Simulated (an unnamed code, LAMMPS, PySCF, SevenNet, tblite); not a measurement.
Rock-salt LiCl, bulk modulus B0

Reference value: 38.7 GPa (measured, 0 K value with the zero-point phonon effect removed, sources range from 37.3 to 38.7; as tabulated in Mejia-Rodriguez and Trickey (2018), arXiv:1807.09216).

```
level (code)                                                     value (GPa)  cell (Å³/atom)  error (%)
---------------------------------------------------------------  -----------  --------------  ---------
ionic model joung2008 (rigid ions, set for SPC/E water, LAMMPS)         59.5           17.60        +54
GFN1-xTB (tblite)                                                       46.8           14.73        +21
IPEA1-xTB (tblite)                                                      67.3           13.18        +74
SevenNet-l3i5 (SevenNet)                                                31.3           17.16      -19.1
LDA (unnamed code)                                                            40.9           15.29       +5.7
PBE (unnamed code)                                                            31.8           17.08      -17.8
PBEsol (unnamed code)                                                         35.1           16.23       -9.3
r²SCAN (unnamed code)                                                         34.8           16.70      -10.1
HSE06 (unnamed code)                                                          33.5           16.73      -13.4
PBE0 (unnamed code)                                                           34.0           16.68      -12.1
Hartree–Fock (PySCF)                                              30.2 ± 1.0           18.07        -22
MP2 (PySCF)                                                         40.1 ± 1           15.74       +3.6
```

Leaving aside ionic model joung2008, IPEA1-xTB, which can be fitted to such values or carry a doubt: Nearest, and too close to rank with a margin of 3.6 % (twice that across the reference) picked here for doubts on the reference and the settings: MP2 (+3.6 %), LDA (+5.7 %), PBEsol (-9.3 %), r²SCAN (-10.1 %). Farthest off: GFN1-xTB (+21 %), Hartree–Fock (-22 %). Within 15 %: LDA, PBEsol, r²SCAN, HSE06, PBE0, MP2. The lowest first-principles rung that does so: DFT without exact exchange (LDA, PBEsol, r²SCAN).

A ± on a computed value is a rough bar: the spread of its extrapolation, a floor set from checks against published values, or a statistical error. GFN1-xTB: the method was fitted mainly to molecules. GFN1-xTB, IPEA1-xTB: the run uses a supercell at the zone centre in place of a k mesh. IPEA1-xTB: the relaxed volume lies over a fifth from the starting cell. IPEA1-xTB: this parameter set was refitted to ionisation energies, not structures. Each level is taken at its own relaxed cell. Cutoffs and k meshes differ between the levels. The unnamed code's density-functional and Hartree–Fock values are scalar-relativistic unless marked +SOC, with PAW data made under PBE.

Empirical potentials (ionic model joung2008) are fitted to chosen data, which need not cover the solid at hand: agreement can be built in, and what lay outside the fit can be far off. Machine-learned potentials (SevenNet-l3i5) are trained on DFT data, which may include these solids.

Differences are worked out from the printed values.

The unnamed code is a quantum-chemistry and plane-wave program.
